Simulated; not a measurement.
# B₂Si (triplet): trial inputs and their diagnosis at a displaced geometry (v1)

4 inputs are run for B₂Si (triplet) as typed; the log has to tell whether the result can be used and what must change.

The runs use an electronic-structure code, Gaussian basis; the settings change from run to run.

23 further runs of the same task are left out: 12 that didn't finish, 11 set aside as unsound or not needed. Runs told in other sessions of the task aren't counted.

## 1. The system

The geometry is a PBE0/def2-TZVP stationary point (not a proven minimum) with its atoms shifted at random (size 0.040 Å).

3 atoms, charge 0, spin multiplicity 3.

Atoms are counted from 1 here; the program's logs count them from 0.

Bond lengths: B1–B2 1.532 Å, B2–Si3 1.830 Å. Angles: B1–B2–Si3 177.1°.

## 2. Try 1

Contents of in.yaml:

```yaml
crystal:
  periodic: [false, false, false]
  atoms:
    - {symbol: B, position_ang: [-0.015433, -0.009008, -1.630827]}
    - {symbol: B, position_ang: [-0.016266, -0.025151, -0.098980]}
    - {symbol: Si, position_ang: [0.031698, 0.034159, 1.729807]}
basis:
  gaussian: {orbitals: "6-31G*", fitting: {mean_field: def2-universal-jkfit}}
magnetization: {spin_polarized: false, initial_magnetization: 2}
correlation: {active_space: {ras: {orbitals: [4, 2, 36], electrons: 11, max_holes: 2, max_particles: 2}, fixed_orbitals: true}}
output: {forces: true}
```

Run with:

```sh
dft run in.yaml --threads 1 --pin off --events-out ev --progress --plain --max-ram 2393MiB
```

The program printed:

```text
Functional definition: HF
  name "HF"
  cite "Fock, Z. Phys. 61, 126 (1930) doi:10.1007/BF01340294"
  parent pbe
  exchange = exact_x
  correlation = 0
278 factors; integrals over basis functions are off by at most 7.4e-2 eV
mean field evaluation 1: about -9196.7036 eV, gradient 1.1e1 eV
mean field evaluation 2: about -9197.9032 eV, gradient 4.6e0 eV
mean field evaluation 4: about -9198.5146 eV, gradient 1.8e0 eV
mean field evaluation 8: about -9198.5797 eV, gradient 4.0e-1 eV
mean field evaluation 16: about -9198.6068 eV, gradient 4.0e-3 eV
mean field evaluation 32: about -9198.6070 eV, gradient 3.2e-4 eV
mean field evaluation 64: about -9198.6068 eV, gradient 6.0e-5 eV
mean field evaluation 96: about -9198.6071 eV, gradient 4.0e-3 eV
mean field evaluation 128: about -9196.6024 eV, gradient 1.3e0 eV
mean field -9198.60707046 eV, -338.0425747995 hartree, gradient 2.0e-10 eV, S^2 2.000000; 14 other end points of the search recorded, 0 dependent functions left out
reference -9198.60707046 eV, -338.0425747995 hartree; 13, 11 occupied and 36, 38 virtual orbitals, 278 factors
Error: 11 electrons in 42 orbitals form no window around the highest filled level of the reference
```

Run time: 3.8 s. Hardware: 1 thread of Arm Neoverse V1, shared host.

Diagnosis: The run stopped with an error. The electron count of the restricted space is wrong. To mend it, count the correlated electrons again.

## 3. Try 2

Contents of in.yaml:

```yaml
crystal:
  periodic: [false, false, false]
  atoms:
    - {symbol: B, position_ang: [-0.015433, -0.009008, -1.630827]}
    - {symbol: B, position_ang: [-0.016266, -0.025151, -0.098980]}
    - {symbol: Si, position_ang: [0.031698, 0.034159, 1.729807]}
basis:
  gaussian: {orbitals: cc-pVDZ, point_charges: [{charge: 1.00, position_ang: [3.303, 0.522, -0.185]}]}
magnetization: {spin_polarized: false, initial_magnetization: 2}
hamiltonian: {xc: hf}
symmetry: c1
output: {orbitals: {seedname: orbitals}}
```

Launched as before.

The program printed:

```text
Error: YAML parse error: error: line 11 column 1: unknown field `symmetry`, expected one of crystal, accuracy, basis, kpoints, hamiltonian, magnetization, projection, total_charge, correlation, batch, efield, external_charges, scf, relax, neb, saddle, md, ramp, phonons, dielectric, real_time, elastic, magnetic_configurations, gw, evaluate, workflow, output, checkpoint, execution
  --> <input>:11:1
   |
 9 | magnetization: {spin_polarized: false, initial_magnetization: 2}
10 | hamiltonian: {xc: hf}
11 | symmetry: c1
   | ^ unknown field `symmetry`, expected one of crystal, accuracy, basis, kpoints, hamiltonian, magnetization, projection, total_charge, correlation, batch, efield, external_charges, scf, relax, neb, saddle, md, ramp, phonons, dielectric, real_time, elastic, magnetic_configurations, gw, evaluate, workflow, output, checkpoint, execution
12 | output: {orbitals: {seedname: orbitals}}
   |
```

It took 0.03 s on 1 thread of Arm Neoverse V1, shared host.

**Diagnosis.** The run was refused. The input holds a key that the program doesn't read here. To mend it, remove it or spell it as the reference does.

## 4. Try 3

Contents of in.yaml:

```yaml
crystal:
  periodic: [false, false, false]
  atoms:
    - {symbol: B, position_ang: [-0.015433, -0.009008, -1.630827]}
    - {symbol: B, position_ang: [-0.016266, -0.025151, -0.098980]}
    - {symbol: Si, position_ang: [0.031698, 0.034159, 1.729807]}
basis:
  gaussian: {orbitals: cc-pVDZ}
magnetization: {spin_polarized: true, initial_magnetization: 3}
correlation: {method: ccsd_t, electrons: valence}
```

Launched as before.

The program printed:

```text
Error: a molecule whose nuclei and cores have a total charge of 24 cannot have a net charge of 0 together with 3 unpaired electrons
```

Wall time 0.03 s (1 thread of Arm Neoverse V1, shared host).

**Diagnosis.** The run was refused. The number of unpaired electrons doesn't fit the electron count. To mend it, make charge and initial_magnetization agree.

## 5. Try 4

Contents of in.yaml:

```yaml
crystal:
  periodic: [false, false, false]
  atoms:
    - {symbol: B, position_ang: [-0.015433, -0.009008, -1.630827]}
    - {symbol: B, position_ang: [-0.016266, -0.025151, -0.098980]}
    - {symbol: Si, position_ang: [0.031698, 0.034159, 1.729807]}
basis:
  gaussian: {orbitals: cc-pVDZ}
magnetization: {spin_polarized: false, initial_magnetization: 2}
correlation: {active_space: {window: {electrons: 4, orbitals: 4}, states: [{multiplicity: 3, irrep: T2g, weights: [1]}]}}
accuracy: high
```

Launched as before.

The program printed:

```text
Functional definition: HF
  name "HF"
  cite "Fock, Z. Phys. 61, 126 (1930) doi:10.1007/BF01340294"
  parent pbe
  exchange = exact_x
  correlation = 0
the irreps are read with x along [0.004, -0.003, 1.000], y along [-0.529, -0.849, 0.000] and z along [0.849, -0.529, -0.005] of the geometry given
900 factors; integrals over basis functions are off by at most 3.2e-9 eV
mean field evaluation 1: about -9196.9917 eV, gradient 1.3e1 eV
mean field evaluation 2: about -9197.1783 eV, gradient 1.3e1 eV
mean field evaluation 4: about -9198.8860 eV, gradient 4.6e0 eV
mean field evaluation 8: about -9199.2149 eV, gradient 1.5e0 eV
mean field evaluation 16: about -9199.2770 eV, gradient 2.2e-1 eV
mean field evaluation 32: about -9199.2788 eV, gradient 4.9e-3 eV
mean field evaluation 64: about -9199.2790 eV, gradient 3.3e-4 eV
mean field evaluation 96: about -9198.6701 eV, gradient 6.7e0 eV
mean field evaluation 128: about -9199.1348 eV, gradient 2.9e0 eV
mean field evaluation 160: about -9198.6108 eV, gradient 1.1e-6 eV
mean field evaluation 192: about -9199.2790 eV, gradient 4.3e-3 eV
mean field evaluation 224: about -9199.2766 eV, gradient 1.6e-1 eV
mean field evaluation 256: about -9198.9299 eV, gradient 1.6e0 eV
mean field evaluation 288: about -9199.2788 eV, gradient 1.3e-1 eV
mean field evaluation 320: about -9199.2787 eV, gradient 8.7e-2 eV
mean field evaluation 352: about -9199.2790 eV, gradient 1.6e-8 eV
mean field -9199.27901619 eV, -338.0672683496 hartree, gradient 1.6e-8 eV, S^2 2.000000; 14 other end points of the search recorded, 0 dependent functions left out
reference -9199.27901619 eV, -338.0672683496 hartree; 13, 11 occupied and 33, 35 virtual orbitals, 900 factors
Error: the irrep T2g is not accepted for these orbitals, which take A', A'', or 1 to 2
```

It took 9 s on 1 thread of Arm Neoverse V1, shared host.

**Diagnosis.** The run stopped with an error. The symmetry label isn't among those of the (sub)group in which the program labels its orbitals. Cure: name an irrep that the log lists.

## 6. Summary

```csv
try,level,ended,cause,time
1,CISD/6-31G*,stopped by an error,the electron count of the restricted space is wrong,3.8 s
2,HF (ROHF)/cc-pVDZ,refused,the input holds a key that the program doesn't read here,0.03 s
3,CCSD(T) on UHF/cc-pVDZ,refused,the number of unpaired electrons doesn't fit the electron count,0.03 s
4,"CASSCF(4,4)/cc-pVDZ",stopped by an error,the symmetry label isn't among those of the (sub)group in which the program labels its orbitals,9 s
```

2 stopped by an error, 2 refused.
